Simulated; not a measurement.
# H₂O (singlet): correlated methods under varied settings at distance O1–H2 = 0.884 Å

Aim: run H₂O (singlet) at one geometry under a spread of methods and options, and see what each costs and gives.

Computed with an electronic-structure code, Gaussian basis. Level: the settings change from run to run.

21 further runs of the same task are left out: 12 that didn't finish, 9 set aside as unsound or not needed.

## (1) What is computed

The geometry derives from a PBE0/def2-TZVP stationary point (not a proven minimum). One bond is set to the value named and the two fragments are kept rigid.

3 atoms, charge 0, spin multiplicity 1.

Atoms are counted from 1 here; the program's logs count them from 0.

Bond lengths: O1–H2 0.884 Å, O1–H3 0.960 Å. Angles: H2–O1–H3 105.1°.

## (2) MP2 on RHF/cc-pVDZ

Contents of in.yaml:

```yaml
crystal:
  periodic: [false, false, false]
  atoms:
    - {symbol: O, position_ang: [0.000000, -0.062747, -0.003354]}
    - {symbol: H, position_ang: [0.000000, 0.475032, -0.704958]}
    - {symbol: H, position_ang: [0.000000, 0.520981, 0.758196]}
basis:
  gaussian: {orbitals: cc-pVDZ, fitting: {mean_field: def2-universal-jkfit}}
magnetization: {spin_polarized: false}
correlation: {method: mp2, electrons: outside_noble_gas}
```

Run with:

```sh
dft run in.yaml --threads 1 --pin off --events-out ev --progress --plain --max-ram 2393MiB
```

The log of the run:

```text
Functional definition: HF
  name "HF"
  cite "Fock, Z. Phys. 61, 126 (1930) doi:10.1007/BF01340294"
  parent pbe
  exchange = exact_x
  correlation = 0
113 factors; integrals over basis functions are off by at most 2.1e-1 eV
mean field evaluation 1: about -2067.0711 eV, gradient 3.0e1 eV
mean field evaluation 2: about -2068.2479 eV, gradient 1.6e1 eV
mean field evaluation 4: about -2068.6596 eV, gradient 2.8e-1 eV
mean field -2068.65984726 eV, -76.0218471987 hartree, gradient 1.1e-6 eV, S^2 0.000000; 0 other end points of the search recorded, 0 dependent functions left out
1 core orbitals not correlated: weight in the atoms' cores, before any rotation towards them, 1.000 or more for the frozen orbitals, at most 0.000 for the correlated occupied ones
reference -2068.65984726 eV, -76.0218471987 hartree; 4, 4 occupied and 19, 19 virtual orbitals, 113 factors
second order -5.41615668 eV of doubles, -0.00000000 eV of singles
Total energy: -2074.07600393 eV, -76.2208872853 hartree
```

Run time: 0.06 s. Hardware: 1 thread of Arm Neoverse V2, shared host.

## (3) CCSDT on UHF/cc-pVDZ

Contents of in.yaml:

```yaml
crystal:
  periodic: [false, false, false]
  atoms:
    - {symbol: O, position_ang: [0.000000, -0.062747, -0.003354]}
    - {symbol: H, position_ang: [0.000000, 0.475032, -0.704958]}
    - {symbol: H, position_ang: [0.000000, 0.520981, 0.758196]}
basis:
  gaussian: {orbitals: cc-pVDZ}
magnetization: {spin_polarized: true, initial_magnetization: 0}
correlation: {method: ccsdt, electrons: outside_noble_gas}
```

The command is unchanged.

The log of the run:

```text
Functional definition: HF
  name "HF"
  cite "Fock, Z. Phys. 61, 126 (1930) doi:10.1007/BF01340294"
  parent pbe
  exchange = exact_x
  correlation = 0
387 factors; integrals over basis functions are off by at most 1.2e-7 eV
mean field evaluation 1: about -2067.0713 eV, gradient 2.1e1 eV
mean field evaluation 2: about -2067.0718 eV, gradient 2.1e1 eV
mean field evaluation 4: about -2068.6542 eV, gradient 9.9e-1 eV
mean field evaluation 8: about -2068.6607 eV, gradient 2.3e-4 eV
mean field evaluation 16: about -2068.6607 eV, gradient 8.8e-7 eV
mean field -2068.66070553 eV, -76.0218787395 hartree, gradient 8.8e-7 eV, S^2 0.000000; 0 other end points of the search recorded, 0 dependent functions left out
1 core orbitals not correlated: weight in the atoms' cores, before any rotation towards them, 1.000 or more for the frozen orbitals, at most 0.000 for the correlated occupied ones
reference -2068.66070553 eV, -76.0218787395 hartree; 4, 4 occupied and 19, 19 virtual orbitals, 387 factors
second order -5.41634339 eV of doubles, -0.00000000 eV of singles
cycle   1  -5.56769804 eV  change   -1.5e-1 eV  update   3.7e-2
cycle   2  -5.72672304 eV  change   -1.6e-1 eV  update   1.2e-2
cycle   3  -5.76354486 eV  change   -3.7e-2 eV  update   4.8e-3
cycle   4  -5.76002471 eV  change    3.5e-3 eV  update   9.9e-4
cycle   5  -5.75923722 eV  change    7.9e-4 eV  update   4.1e-4
cycle   6  -5.75934979 eV  change   -1.1e-4 eV  update   1.1e-4
cycle   7  -5.75938394 eV  change   -3.4e-5 eV  update   4.8e-5
cycle   8  -5.75938120 eV  change    2.7e-6 eV  update   1.3e-5
cycle   9  -5.75937917 eV  change    2.0e-6 eV  update   3.0e-6
cycle  10  -5.75937761 eV  change    1.6e-6 eV  update   1.1e-6
cycle  11  -5.75937848 eV  change   -8.7e-7 eV  update   3.4e-7
Total energy: -2074.42008401 eV, -76.2335319948 hartree
```

Wall time 0.93 s (1 thread of Arm Neoverse V2, shared host).

From the report: ⟨S²⟩ of the determinant 0.000 (pure singlet: 0.00); correlation -5.7594 eV; T1 0.005; largest double amplitude 0.05.

## (4) MRCISD+Q(relaxed)(6,3)/6-31G

Contents of in.yaml:

```yaml
crystal:
  periodic: [false, false, false]
  atoms:
    - {symbol: O, position_ang: [0.000000, -0.062747, -0.003354]}
    - {symbol: H, position_ang: [0.000000, 0.475032, -0.704958]}
    - {symbol: H, position_ang: [0.000000, 0.520981, 0.758196]}
basis:
  gaussian: {orbitals: 6-31G}
hamiltonian: {pseudopotentials: {relativity: none}}
correlation: {method: fic_mrcisd_q_relaxed, electrons: outside_noble_gas, active_space: {window: {electrons: 6, orbitals: 3}}}
```

Launched as before.

The log of the run:

```text
Functional definition: HF
  name "HF"
  cite "Fock, Z. Phys. 61, 126 (1930) doi:10.1007/BF01340294"
  parent pbe
  exchange = exact_x
  correlation = 0
139 factors; integrals over basis functions are off by at most 3.9e-4 eV
mean field evaluation 1: about -2065.8530 eV, gradient 3.0e1 eV
mean field evaluation 2: about -2065.8521 eV, gradient 3.0e1 eV
mean field evaluation 4: about -2067.4685 eV, gradient 1.3e0 eV
mean field evaluation 8: about -2067.4733 eV, gradient 1.9e-3 eV
mean field -2067.47333248 eV, -75.9782435848 hartree, gradient 1.7e-6 eV, S^2 0.000000; 0 other end points of the search recorded, 0 dependent functions left out
reference -2067.47333248 eV, -75.9782435848 hartree; 5, 5 occupied and 8, 8 virtual orbitals, 139 factors
state -2067.47333248 eV, -75.9782435848 hartree
contracted CI cycle   1: correlation 0.00000000 eV, 0.0000000000 hartree, residual 1.84e1 eV
contracted CI cycle   2: correlation -3.30099663 eV, -0.1213093886 hartree, residual 2.98e0 eV
contracted CI cycle   3: correlation -3.42494755 eV, -0.1258645008 hartree, residual 6.68e-1 eV
contracted CI cycle   4: correlation -3.43167623 eV, -0.1261117754 hartree, residual 1.63e-1 eV
contracted CI cycle   5: correlation -3.43206385 eV, -0.1261260202 hartree, residual 4.24e-2 eV
contracted CI cycle   6: correlation -3.43209287 eV, -0.1261270866 hartree, residual 1.11e-2 eV
contracted CI cycle   7: correlation -3.43209513 eV, -0.1261271697 hartree, residual 3.04e-3 eV
contracted CI cycle   8: correlation -3.43209529 eV, -0.1261271754 hartree, residual 7.72e-4 eV
state -2067.47333248 eV, -75.9782435848 hartree; corrected -2071.03831745 eV, -76.1092543659 hartree
WARN: 3 active orbitals are nearly empty or full. The corrections depend on them more than the energy does, and are more stable in an active space without them
Total energy: -2071.03831745 eV, -76.1092543659 hartree
```

Wall time 0.24 s (1 thread of Arm Neoverse V2, shared host).

From the report: 1 determinant; active occupations 2.00, 2.00, 2.00. The report marks this result as in doubt.

## (5) HF/cc-pVTZ

Contents of in.yaml:

```yaml
crystal:
  periodic: [false, false, false]
  atoms:
    - {symbol: O, position_ang: [0.000000, -0.062747, -0.003354]}
    - {symbol: H, position_ang: [0.000000, 0.475032, -0.704958]}
    - {symbol: H, position_ang: [0.000000, 0.520981, 0.758196]}
basis:
  gaussian: {orbitals: cc-pVTZ, point_charges: [{charge: -1.00, position_ang: [3.538, 0.417, 0.888]}]}
magnetization: {spin_polarized: false}
hamiltonian: {xc: hf}
scf: {lower_state_search: light}
output: {forces: true, orbitals: {seedname: orbitals}}
```

Launched as before.

The log of the run:

```text
Functional definition: HF
  name "HF"
  cite "Fock, Z. Phys. 61, 126 (1930) doi:10.1007/BF01340294"
  parent pbe
  exchange = exact_x
  correlation = 0
336 factors; their error is unknown
mean field evaluation 1: about -2067.7273 eV, gradient 3.3e1 eV
mean field evaluation 2: about -2068.9124 eV, gradient 2.0e1 eV
mean field evaluation 4: about -2069.4665 eV, gradient 3.1e-1 eV
mean field evaluation 8: about -2069.4832 eV, gradient 3.3e-3 eV
mean field -2069.48321010 eV, -76.0521052249 hartree, gradient 2.3e-5 eV, S^2 0.000000; 0 other end points of the search recorded, 0 dependent functions left out
the calculation of the forces begins
reference -2069.48321010 eV, -76.0521052249 hartree; 5, 5 occupied and 53, 53 virtual orbitals, 336 factors
Total energy: -2069.48321010 eV, -76.0521052249 hartree
Atom 0 at     0.000000    -0.062747    -0.003354 Å, force    -0.763591    -1.759606     4.075164 eV/Å
Atom 1 at     0.000000     0.475032    -0.704958 Å, force     0.302762     2.450876    -3.323703 eV/Å
Atom 2 at     0.000000     0.520981     0.758196 Å, force     0.454206    -0.813127    -0.790858 eV/Å
Dipole moment:     0.053383     0.416979     0.031513 e Å
```

Run time: 0.12 s. Hardware: 1 thread of Arm Neoverse V2, shared host.

## (6) CISD/pcseg-2

Contents of in.yaml:

```yaml
crystal:
  periodic: [false, false, false]
  atoms:
    - {symbol: O, position_ang: [0.000000, -0.062747, -0.003354]}
    - {symbol: H, position_ang: [0.000000, 0.475032, -0.704958]}
    - {symbol: H, position_ang: [0.000000, 0.520981, 0.758196]}
basis:
  gaussian: {orbitals: pcseg-2}
correlation: {active_space: {ras: {orbitals: [5, 0, 53], electrons: 10, max_holes: 2, max_particles: 2}, fixed_orbitals: true}}
accuracy: high
```

Launched as before.

The log of the run:

```text
Functional definition: HF
  name "HF"
  cite "Fock, Z. Phys. 61, 126 (1930) doi:10.1007/BF01340294"
  parent pbe
  exchange = exact_x
  correlation = 0
929 factors; integrals over basis functions are off by at most 3.3e-9 eV
mean field evaluation 1: about -2067.7054 eV, gradient 3.4e1 eV
mean field evaluation 2: about -2067.7053 eV, gradient 3.4e1 eV
mean field evaluation 4: about -2069.5675 eV, gradient 1.4e0 eV
mean field evaluation 8: about -2069.5745 eV, gradient 5.7e-4 eV
mean field -2069.57451723 eV, -76.0554607002 hartree, gradient 2.6e-8 eV, S^2 0.000000; 0 other end points of the search recorded, 0 dependent functions left out
reference -2069.57451723 eV, -76.0554607002 hartree; 5, 5 occupied and 53, 53 virtual orbitals, 929 factors
state -2076.54211432 eV, -76.3115151706 hartree
Total energy: -2076.54211432 eV, -76.3115151706 hartree
```

It took 1.8 s on 1 thread of Arm Neoverse V2, shared host.

From the report: 51,148 determinants.

## (7) CCSDT(Q)/B/aug-cc-pVDZ

Contents of in.yaml:

```yaml
crystal:
  periodic: [false, false, false]
  atoms:
    - {symbol: O, position_ang: [0.000000, -0.062747, -0.003354]}
    - {symbol: H, position_ang: [0.000000, 0.475032, -0.704958]}
    - {symbol: H, position_ang: [0.000000, 0.520981, 0.758196]}
basis:
  gaussian: {orbitals: aug-cc-pVDZ}
magnetization: {spin_polarized: false}
hamiltonian: {xc: {name: PBE}}
correlation: {method: ccsdt_q_b, electrons: outside_noble_gas}
```

Launched as before.

The log of the run:

```text
Functional definition: PBE
  name "PBE"
  cite "Perdew, Burke & Ernzerhof, Phys. Rev. Lett. 77, 3865 (1996) doi:10.1103/PhysRevLett.77.3865"
  parent pbe
  parameter kappa = 0.804
  parameter beta = 0.06672455060314922
  exchange = pbe_x(kappa = kappa, mu = beta*pi^2/3)
  correlation = pbe_c(beta = beta)
651 factors; integrals over basis functions are off by at most 2.0e-7 eV
mean field evaluation 1: about -2071.6790 eV, gradient 5.9e1 eV
mean field evaluation 2: about -2071.6766 eV, gradient 5.9e1 eV
mean field evaluation 4: about -2077.5222 eV, gradient 5.7e0 eV
mean field evaluation 8: about -2077.6016 eV, gradient 1.7e-2 eV
mean field evaluation 16: about -2050.7011 eV, gradient 1.5e1 eV
mean field -2077.60163436 eV, -76.3504518136 hartree, gradient 6.0e-6 eV, S^2 0.000000; 0 other end points of the search recorded, 0 dependent functions left out
1 core orbitals not correlated: weight in the atoms' cores, before any rotation towards them, 1.000 or more for the frozen orbitals, at most 0.000 for the correlated occupied ones
reference -2068.88088502 eV, -76.0299701865 hartree; 4, 4 occupied and 36, 36 virtual orbitals, 651 factors
second order -6.05997514 eV of doubles, -0.14077671 eV of singles
cycle   1  -6.10679874 eV  change    9.1e-2 eV  update   6.0e-2
cycle   2  -6.29591183 eV  change   -1.9e-1 eV  update   3.3e-2
cycle   3  -6.41848617 eV  change   -1.2e-1 eV  update   7.4e-3
cycle   4  -6.41261660 eV  change    5.9e-3 eV  update   2.1e-3
cycle   5  -6.40953621 eV  change    3.1e-3 eV  update   8.5e-4
cycle   6  -6.40958992 eV  change   -5.4e-5 eV  update   2.9e-4
cycle   7  -6.40973020 eV  change   -1.4e-4 eV  update   7.7e-5
cycle   8  -6.40978909 eV  change   -5.9e-5 eV  update   3.4e-5
cycle   9  -6.40978848 eV  change    6.0e-7 eV  update   9.6e-6
cycle  10  -6.40979106 eV  change   -2.6e-6 eV  update   4.1e-6
cycle  11  -6.40978282 eV  change    8.2e-6 eV  update   1.7e-6
cycle  12  -6.40978237 eV  change    4.5e-7 eV  update   5.7e-7
perturbative correction -0.01374163 eV, -0.0005049955 hartree
Total energy: -2075.30440901 eV, -76.2660303394 hartree
```

Wall time 4 s (1 thread of Arm Neoverse V2, shared host).

From the report: correlation -6.4235 eV; T1 0.010; largest double amplitude 0.03. The orbitals are Kohn-Sham ones, so correlation energy and T1 don't compare with those on Hartree-Fock orbitals.

## (8) All runs side by side

 † marks a result that the program doubts.

```tsv
level	correlated	functions	energy (eV)	time
MP2 on RHF/cc-pVDZ	outside noble gas	24	-2074.0760	0.06 s
CCSDT on UHF/cc-pVDZ	outside noble gas	24	-2074.4201	0.93 s
MRCISD+Q(relaxed)(6,3)/6-31G †	outside noble gas	13	-2071.0383	0.24 s
HF/cc-pVTZ (beside a point charge)		58	-2069.4832	0.12 s
CISD/pcseg-2	all	58	-2076.5421	1.8 s
CCSDT(Q)/B/aug-cc-pVDZ (on PBE orbitals)	outside noble gas	41	-2075.3044	4 s
```

## (9) Results

| quantity | value |
| --- | --- |
| runs | 6 |
| quickest | MP2 on RHF/cc-pVDZ, 0.06 s |
| slowest | CCSDT(Q)/B/aug-cc-pVDZ (on PBE orbitals), 4 s |

In words: Total energies in different bases, with other cores or another treatment of relativity can't be set against each other. CCSDT(Q)/B/aug-cc-pVDZ (on PBE orbitals) took 67 times as long as MP2 on RHF/cc-pVDZ; the jobs differ in more than the method.
